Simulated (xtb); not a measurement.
Input for xtb: GFN1-xTB on CF, 2S+1 = 2, a spin state set in the input, which need not be the lowest, a point of a bond scan (R = 1.240 Å).

```
$ xtb mol.xyz --gfn 1 --sp --chrg 0 --uhf 1
2

C      0.00000000     0.00000000     0.00000000
F      0.00000000     0.00000000     1.24035800
```

The log:

```
[...]
           -------------------------------------------------
          |                Calculation Setup                |
           -------------------------------------------------



           -------------------------------------------------
          |                 G F N 1 - x T B                 |
           -------------------------------------------------

        Reference                      10.1021/acs.jctc.7b00118
      * Hamiltonian:
        H0-scaling (s, p, d)           1.850000    2.250000    2.000000
        zeta-weighting                 0.000000
      * Dispersion:
        s8                             2.400000
        a1                             0.630000
        a2                             5.000000
        s9                             0.000000
      * Repulsion:
        kExp                           1.500000
        rExp                           1.000000
      * Coulomb:
        alpha                          2.000000
        third order                    atomic
        anisotropic                    false
      * Halogen bond correction:
        rad-scale                      1.300000
        damping                        0.440000


          ...................................................
          :                      SETUP                      :
          :.................................................:
          :  # basis functions                   8          :
          :  # atomic orbitals                   8          :
          :  # shells                            4          :
          :  # electrons                        11          :
          :  # halogen bonds                     0          :
          :  max. iterations                   250          :
          :  Hamiltonian                  GFN1-xTB          :
          :  restarted?                      false          :
          :  GBSA solvation                  false          :
          :  PC potential                    false          :
          :  electronic temp.          300.0000000     K    :
          :  accuracy                    1.0000000          :
          :  -> integral cutoff          0.2500000E+02      :
          :  -> integral neglect         0.1000000E-07      :
          :  -> SCF convergence          0.1000000E-05 Eh   :
          :  -> wf. convergence          0.2000000E-04 e    :
          :  Broyden damping             0.4000000          :
          :  net charge                          0          :
          :  unpaired electrons                  1          :
          ...................................................

 iter      E             dE          RMSdq      gap      omega  full diag
   1     -7.0539172 -0.705392E+01  0.360E+00    0.00       0.0  T
   2     -7.0542383 -0.321093E-03  0.212E+00    0.00       1.0  T
   3     -7.0542282  0.100978E-04  0.183E-01    0.00       1.0  T
   4     -7.0542446 -0.163806E-04  0.768E-04    0.00      92.1  T
   5     -7.0542446 -0.994132E-09  0.622E-05    0.00    1137.4  T
   6     -7.0542446 -0.167866E-12  0.304E-06    0.00   23255.7  T

   *** convergence criteria satisfied after 6 iterations ***

         #    Occupation            Energy/Eh            Energy/eV
      -------------------------------------------------------------
         1        2.0000           -0.9160227             -24.9262
         2        2.0000           -0.6576423             -17.8954
         3        2.0000           -0.6218073             -16.9202
         4        2.0000           -0.6218073             -16.9202
         5        2.0000           -0.4690637             -12.7639
         6        0.5000           -0.3317191              -9.0265 (HOMO)
         7        0.5000           -0.3317191              -9.0265 (LUMO)
         8                          0.2063559               5.6152
      -------------------------------------------------------------
                  HL-Gap            0.0000000 Eh            0.0000 eV
             Fermi-level           -0.3660552 Eh           -9.9609 eV

 SCC (total)                   0 d,  0 h,  0 min,  0.002 sec
 SCC setup                      ...        0 min,  0.000 sec (  5.531%)
 Dispersion                     ...        0 min,  0.000 sec (  2.182%)
 classical contributions        ...        0 min,  0.000 sec (  2.683%)
 integral evaluation            ...        0 min,  0.000 sec ( 12.208%)
 iterations                     ...        0 min,  0.001 sec ( 54.979%)
 molecular gradient             ...        0 min,  0.000 sec ( 13.162%)
 printout                       ...        0 min,  0.000 sec (  8.419%)

         :::::::::::::::::::::::::::::::::::::::::::::::::::::
         ::                     SUMMARY                     ::
         :::::::::::::::::::::::::::::::::::::::::::::::::::::
         :: total energy              -7.033309935572 Eh    ::
         :: gradient norm              0.039517432374 Eh/a0 ::
         :: HOMO-LUMO gap              0.000000000000 eV    ::
         ::.................................................::
         :: SCC energy                -7.054244621574 Eh    ::
         :: -> electrostatic           0.002433794411 Eh    ::
         :: repulsion energy           0.021047406337 Eh    ::
         :: dispersion energy         -0.000112720335 Eh    ::
         :: halogen bond corr.         0.000000000000 Eh    ::
         :: add. restraining           0.000000000000 Eh    ::
         :: total charge              -0.000000000000 e     ::
         :::::::::::::::::::::::::::::::::::::::::::::::::::::

           -------------------------------------------------
          |                Property Printout                |
           -------------------------------------------------

    * Orbital Energies and Occupations

         #    Occupation            Energy/Eh            Energy/eV
      -------------------------------------------------------------
         1        2.0000           -0.9160227             -24.9262
         2        2.0000           -0.6576423             -17.8954
         3        2.0000           -0.6218073             -16.9202
         4        2.0000           -0.6218073             -16.9202
         5        2.0000           -0.4690637             -12.7639
         6        0.5000           -0.3317191              -9.0265 (HOMO)
         7        0.5000           -0.3317191              -9.0265 (LUMO)
         8                          0.2063559               5.6152
      -------------------------------------------------------------
                  HL-Gap            0.0000000 Eh            0.0000 eV
             Fermi-level           -0.3660552 Eh           -9.9609 eV

  Mulliken/CM5 charges         n(s)   n(p)   n(d)
     1C     0.10282  0.12682   1.668  2.230  0.000
     2F    -0.10282 -0.12682   1.810  5.293  0.000

Wiberg/Mayer (AO) data.
largest (>0.10) Wiberg bond orders for each atom

 ---------------------------------------------------------------------------
     #   Z sym  total        # sym  WBO       # sym  WBO       # sym  WBO
 ---------------------------------------------------------------------------
     1   6 C    1.307 --     2 F    1.307
     2   9 F    1.307 --     1 C    1.307
 ---------------------------------------------------------------------------

Topologies differ in total number of bonds
Writing topology from bond orders to xtbtopo.mol

 dipole moment from electron density (au)
     X       Y       Z
   0.0000  -0.0000   0.3287  total (Debye):    0.835


           -------------------------------------------------
          | TOTAL ENERGY               -7.033309935572 Eh   |
          | GRADIENT NORM               0.039517432374 Eh/α |
          | HOMO-LUMO GAP               0.000000000000 eV   |
           -------------------------------------------------
Note: The following floating-point exceptions are signalling: IEEE_DENORMAL
normal termination of xtb

------------------------------------------------------------------------
------------------------------------------------------------------------
 total:
 SCF:
```

The run finished.

Cost: very roughly 0.06 core-seconds.
